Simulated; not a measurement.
# SiP+ (triplet): correlated methods under varied settings at distance Si1–P2 = 4.157 Å

Aim: run SiP+ (triplet) at one geometry under a spread of methods and options, and see what each costs and gives.

Program: an electronic-structure code, Gaussian basis. Level of theory: the settings change from run to run. These are calculated values, not measurements.

20 further runs of the same task are left out: 2 for a known fault of the program, 17 that didn't finish, 1 set aside as unsound or not needed.

**1. What is computed**

The geometry derives from a PBE0/def2-TZVP stationary point (not a proven minimum). One bond is set to the value named and the two fragments are kept rigid.

2 atoms, charge 1, spin multiplicity 3.

Atoms are counted from 1 here; the program's logs count them from 0.

No contacts short enough for the rule that draws bonds.

**2. CCSD/6-31G**

Input file in.yaml:

```yaml
crystal:
  periodic: [false, false, false]
  atoms:
    - {symbol: Si, position_ang: [0.000000, 0.000000, 0.000000]}
    - {symbol: P, position_ang: [0.000000, 0.000000, 4.157000]}
basis:
  gaussian: {orbitals: 6-31G}
total_charge: 1
magnetization: {spin_polarized: true, initial_magnetization: 2}
hamiltonian: {xc: {name: PBE}}
correlation: {method: ccsd, electrons: valence}
```

Started as:

```console
$ dft run in.yaml --threads 1 --pin off --events-out ev --progress --plain --max-ram 2393MiB
```

Log, shortened:

```text
Functional definition: PBE
  name "PBE"
  cite "Perdew, Burke & Ernzerhof, Phys. Rev. Lett. 77, 3865 (1996) doi:10.1103/PhysRevLett.77.3865"
  parent pbe
[...]
280 factors; integrals over basis functions are off by at most 1.8e-4 eV
[...]
mean field -17143.00832537 eV, -629.9939360089 hartree, gradient 1.5e-6 eV, S^2 2.975558; 26 other end points of the search recorded, 0 dependent functions left out
10 core orbitals not correlated: weight in the atoms' cores, before any rotation towards them, 1.000 or more for the frozen orbitals, at most 0.000 for the correlated occupied ones
reference -17121.72806241 eV, -629.2119007694 hartree; 5, 3 occupied and 11, 13 virtual orbitals, 280 factors
second order -0.97585716 eV of doubles, -0.36675775 eV of singles
cycle   1  -1.60479896 eV  change   -3.7e-1 eV  update   8.6e-2
[...]
cycle  43  -1.94503009 eV  change   -7.1e-6 eV  update   4.5e-6
WARN: these amplitudes may be one of several solutions (largest doubles amplitude 0.12, level shift 1.13 eV)
Total energy: -17123.67309250 eV, -629.2833793070 hartree
```

It took 15 s on 1 thread of Arm Neoverse V2, shared host.

From the report: ⟨S²⟩ of the determinant 2.976 (pure triplet: 2.00); correlation -1.9450 eV; T1 0.127; largest double amplitude 0.12. The determinant is far from a pure spin state, so its energy mixes those of several spin states (harmless only where they are near-degenerate, as at dissociation). The orbitals are Kohn-Sham ones, so correlation energy and T1 don't compare with those on Hartree-Fock orbitals. The report flags that the cluster equations may have other roots.

**3. FCI/STO-3G**

Input file in.yaml:

```yaml
crystal:
  periodic: [false, false, false]
  atoms:
    - {symbol: Si, position_ang: [0.000000, 0.000000, 0.000000]}
    - {symbol: P, position_ang: [0.000000, 0.000000, 4.157000]}
basis:
  gaussian: {orbitals: STO-3G}
total_charge: 1
magnetization: {spin_polarized: false, initial_magnetization: 2}
correlation: {method: fci, electrons: valence}
scf: {lower_state_search: full}
```

Same command.

Log, shortened:

```text
Functional definition: HF
  name "HF"
  cite "Fock, Z. Phys. 61, 126 (1930) doi:10.1007/BF01340294"
  parent pbe
[...]
267 factors; integrals over basis functions are off by at most 2.6e-8 eV
[...]
mean field -16927.91206878 eV, -622.0892943769 hartree, gradient 1.7e-6 eV, S^2 2.000000; 30 other end points of the search recorded, 0 dependent functions left out
[...]
determinant -16927.91206878 eV, -622.0892943769 hartree, with singles and doubles -16929.17275144 eV, -622.1356236100 hartree
determinant -16927.90750331 eV, -622.0891265987 hartree, with singles and doubles -16929.16815851 eV, -622.1354548228 hartree
determinant -16927.76395882 eV, -622.0838514360 hartree, with singles and doubles -16929.04674571 eV, -622.1309929849 hartree
determinant -16927.91206878 eV, -622.0892943769 hartree, with singles and doubles -16929.28895982 eV, -622.1398941892 hartree
determinant -16927.90750331 eV, -622.0891265987 hartree, with singles and doubles -16929.28658533 eV, -622.1398069281 hartree
determinant -16927.76395882 eV, -622.0838514360 hartree, with singles and doubles -16929.20168895 eV, -622.1366870437 hartree
unrestricted determinant -16930.92932152 eV, -622.2001763699 hartree, S^2 3.0000
10 core orbitals not correlated: weight in the atoms' cores, before any rotation towards them, 1.000 or more for the frozen orbitals, at most 0.000 for the correlated occupied ones
reference -16927.91206878 eV, -622.0892943769 hartree; 5, 3 occupied and 3, 5 virtual orbitals, 267 factors
state -16931.65783262 eV, -622.2269486590 hartree
Total energy: -16931.65783262 eV, -622.2269486590 hartree
```

It took 1.4 s on 1 thread of Arm Neoverse V2, shared host.

From the report: 1,216 determinants, symmetry B2.

**4. MRCISD+Q(4,8)/6-31G**

Input file in.yaml:

```yaml
crystal:
  periodic: [false, false, false]
  atoms:
    - {symbol: Si, position_ang: [0.000000, 0.000000, 0.000000]}
    - {symbol: P, position_ang: [0.000000, 0.000000, 4.157000]}
basis:
  gaussian: {orbitals: 6-31G}
total_charge: 1
magnetization: {spin_polarized: false, initial_magnetization: 2}
correlation: {method: fic_mrcisd_q, electrons: all, active_space: {window: {electrons: 4, orbitals: 8}, states: [{multiplicity: 3, weights: [1, 0.5]}, {multiplicity: 5, weights: [1]}]}}
accuracy: high
scf: {lower_state_search: off}
```

Launched as before.

Log, shortened:

```text
Functional definition: HF
  name "HF"
  cite "Fock, Z. Phys. 61, 126 (1930) doi:10.1007/BF01340294"
  parent pbe
[...]
484 factors; integrals over basis functions are off by at most 3.0e-9 eV
[...]
mean field -17120.36221094 eV, -629.1617066537 hartree, gradient 3.7e-8 eV, S^2 2.000000; 0 other end points of the search recorded, 0 dependent functions left out
reference -17120.36221094 eV, -629.1617066537 hartree; 15, 13 occupied and 11, 13 virtual orbitals, 484 factors
state -17122.58045013 eV, -629.2432254405 hartree
state -17122.57393435 eV, -629.2429859899 hartree
contracted CI cycle   1: correlation 0.00000000 eV, 0.0000000000 hartree, residual 9.20e0 eV
contracted CI cycle   2: correlation -1.23503691 eV, -0.0453867692 hartree, residual 3.35e0 eV
contracted CI cycle   3: correlation -1.33912783 eV, -0.0492120399 hartree, residual 7.75e-1 eV
[...]
contracted CI cycle   7: correlation -1.35100846 eV, -0.0496486451 hartree, residual 5.79e-3 eV
contracted CI cycle   8: correlation -1.35100895 eV, -0.0496486632 hartree, residual 1.73e-3 eV
contracted CI cycle   9: correlation -1.35100904 eV, -0.0496486665 hartree, residual 9.54e-4 eV
contracted CI cycle  10: correlation -1.35100906 eV, -0.0496486673 hartree, residual 4.27e-4 eV
contracted CI cycle  11: correlation -1.35100906 eV, -0.0496486674 hartree, residual 1.08e-4 eV
contracted CI cycle  12: correlation -1.35100907 eV, -0.0496486674 hartree, residual 4.12e-5 eV
contracted CI cycle  13: correlation -1.35100907 eV, -0.0496486674 hartree, residual 1.86e-5 eV
contracted CI cycle  14: correlation -1.35100907 eV, -0.0496486674 hartree, residual 6.80e-6 eV
state -17122.59695832 eV, -629.2438321050 hartree; corrected -17124.01441043 eV, -629.2959225094 hartree
Total energy: -17124.00246105 eV, -629.2954833780 hartree
Checks for a lower state left out: stability, starts, cluster_reference, orbital_swaps, neighbouring_geometries, increment
```

Run time: 5.5 s. Hardware: 1 thread of Arm Neoverse V2, shared host.

From the report: 390 determinants; active occupations (of the averaged states) 1.01, 1.00, 1.00, 0.80, 0.18, 0.00, 0.00, 0.00.

**5. CCSD on UHF/cc-pVTZ**

Input file in.yaml:

```yaml
crystal:
  periodic: [false, false, false]
  atoms:
    - {symbol: Si, position_ang: [0.000000, 0.000000, 0.000000]}
    - {symbol: P, position_ang: [0.000000, 0.000000, 4.157000]}
basis:
  gaussian: {orbitals: cc-pVTZ}
total_charge: 1
magnetization: {spin_polarized: true, initial_magnetization: 2}
hamiltonian: {pseudopotentials: {relativity: none}}
correlation: {method: ccsd, electrons: valence}
scf: {omitted_lower_state_checks: [cluster_reference]}
output: {forces: true}
```

Launched as before.

Log, shortened:

```text
Functional definition: HF
  name "HF"
  cite "Fock, Z. Phys. 61, 126 (1930) doi:10.1007/BF01340294"
  parent pbe
[...]
396 factors; integrals over basis functions are off by at most 9.5e-4 eV
[...]
mean field -17124.04013046 eV, -629.2968677032 hartree, gradient 1.7e-8 eV, S^2 3.015893; 16 other end points of the search recorded, 0 dependent functions left out
10 core orbitals not correlated: weight in the atoms' cores, before any rotation towards them, 1.000 or more for the frozen orbitals, at most 0.000 for the correlated occupied ones
reference -17124.04013046 eV, -629.2968677032 hartree; 5, 3 occupied and 53, 55 virtual orbitals, 396 factors
second order -3.42307549 eV of doubles, -0.00000000 eV of singles
cycle   1  -4.08440871 eV  change   -6.6e-1 eV  update   7.0e-2
[...]
cycle  27  -4.36546984 eV  change   -6.8e-9 eV  update   2.1e-8
[...]
Total energy: -17128.40560030 eV, -629.4572957607 hartree
Atom 0 at     0.000000     0.000000     0.000000 Å, force    -0.000000     0.000000     0.221526 eV/Å
Atom 1 at     0.000000     0.000000     4.157000 Å, force    -0.000000    -0.000000    -0.221526 eV/Å
Dipole moment:    -0.000000    -0.000000    -1.811298 e Å
Checks for a lower state left out: cluster_reference
```

Wall time 11 s (1 thread of Arm Neoverse V2, shared host).

From the report: ⟨S²⟩ of the determinant 3.016 (pure triplet: 2.00); correlation -4.3655 eV; T1 0.012; largest double amplitude 0.11. The determinant is far from a pure spin state, so its energy mixes those of several spin states (harmless only where they are near-degenerate, as at dissociation).

**6. CCSD(T)/6-31G**

Input file in.yaml:

```yaml
crystal:
  periodic: [false, false, false]
  atoms:
    - {symbol: Si, position_ang: [0.000000, 0.000000, 0.000000]}
    - {symbol: P, position_ang: [0.000000, 0.000000, 4.157000]}
basis:
  gaussian: {orbitals: 6-31G, fitting: {mean_field: def2-universal-jkfit}}
total_charge: 1
magnetization: {spin_polarized: false, initial_magnetization: 2}
hamiltonian: {xc: {name: r2SCAN}}
correlation: {method: ccsd_t, electrons: valence, diis_vectors: 2}
accuracy: high
```

The command is unchanged.

Log, shortened:

```text
Functional definition: r2SCAN
  name "r2SCAN"
  cite "Furness, Kaplan, Ning, Perdew & Sun, J. Phys. Chem. Lett. 11, 8208 (2020) doi:10.1021/acs.jpclett.0c02405"
  cite "Furness, Kaplan, Ning, Perdew & Sun, J. Phys. Chem. Lett. 11, 9248 (2020) doi:10.1021/acs.jpclett.0c03077"
  parent r2scan
[...]
256 factors; integrals over basis functions are off by at most 2.4e-3 eV
[...]
mean field -17148.90090869 eV, -630.2104844518 hartree, gradient 2.1e-8 eV, S^2 2.000000; 9 other end points of the search recorded, 0 dependent functions left out
[...]
unrestricted determinant -17122.48712070 eV, -629.2397956471 hartree, S^2 2.9996
10 core orbitals not correlated: weight in the atoms' cores, before any rotation towards them, 1.000 or more for the frozen orbitals, at most 0.000 for the correlated occupied ones
reference -17119.68247988 eV, -629.1367269981 hartree; 5, 3 occupied and 11, 13 virtual orbitals, 256 factors
second order -2.39159472 eV of doubles, -0.36004119 eV of singles
cycle   1  -2.51973272 eV  change   -6.8e-1 eV  update   1.2e-1
[...]
cycle  89  -3.97739231 eV  change  -4.2e-10 eV  update  4.6e-10
perturbative correction -0.05749166 eV, -0.0021127795 hartree
WARN: these amplitudes may be one of several solutions (largest doubles amplitude 0.31, level shift 4.70 eV)
Total energy: -17123.71736385 eV, -629.2850062489 hartree
```

Wall time 24 s (1 thread of Arm Neoverse V2, shared host).

From the report: correlation -4.0349 eV; T1 0.210; largest double amplitude 0.31. The orbitals are Kohn-Sham ones, so correlation energy and T1 don't compare with those on Hartree-Fock orbitals. The report flags that the cluster equations may have other roots.

**7. The runs in one table**

Where basis and cores are those of an earlier FCI/6-31G run (-17123.7865 eV), and the state is the same kind, the miss against it is given. † marks a result that the program doubts.

| level | correlated | functions | energy (eV) | from FCI (meV) | time |
| --- | --- | --- | --- | --- | --- |
| CCSD/6-31G (on PBE orbitals) † | valence | 26 | -17123.6731 | 113.4 | 15 s |
| FCI/STO-3G | valence | 18 | -16931.6578 |  | 1.4 s |
| MRCISD+Q(4,8)/6-31G (mean of several states) | all | 26 | -17124.0025 |  | 5.5 s |
| CCSD on UHF/cc-pVTZ | valence | 68 | -17128.4056 |  | 11 s |
| CCSD(T)/6-31G (on r2SCAN orbitals) † | valence | 26 | -17123.7174 | 69.1 | 24 s |

**8. What came out**

| quantity | value |
| --- | --- |
| runs | 5 |
| quickest | FCI/STO-3G, 1.4 s |
| slowest | CCSD(T)/6-31G (on r2SCAN orbitals) †, 24 s |

In words: Total energies in different bases, with other cores or another treatment of relativity can't be set against each other. CCSD(T)/6-31G (on r2SCAN orbitals) † took 17 times as long as FCI/STO-3G; the jobs differ in more than the method. Among the correlated runs with a miss given, it spans +69 to +113 meV. Cores frozen from Kohn-Sham orbitals shift the total energy.
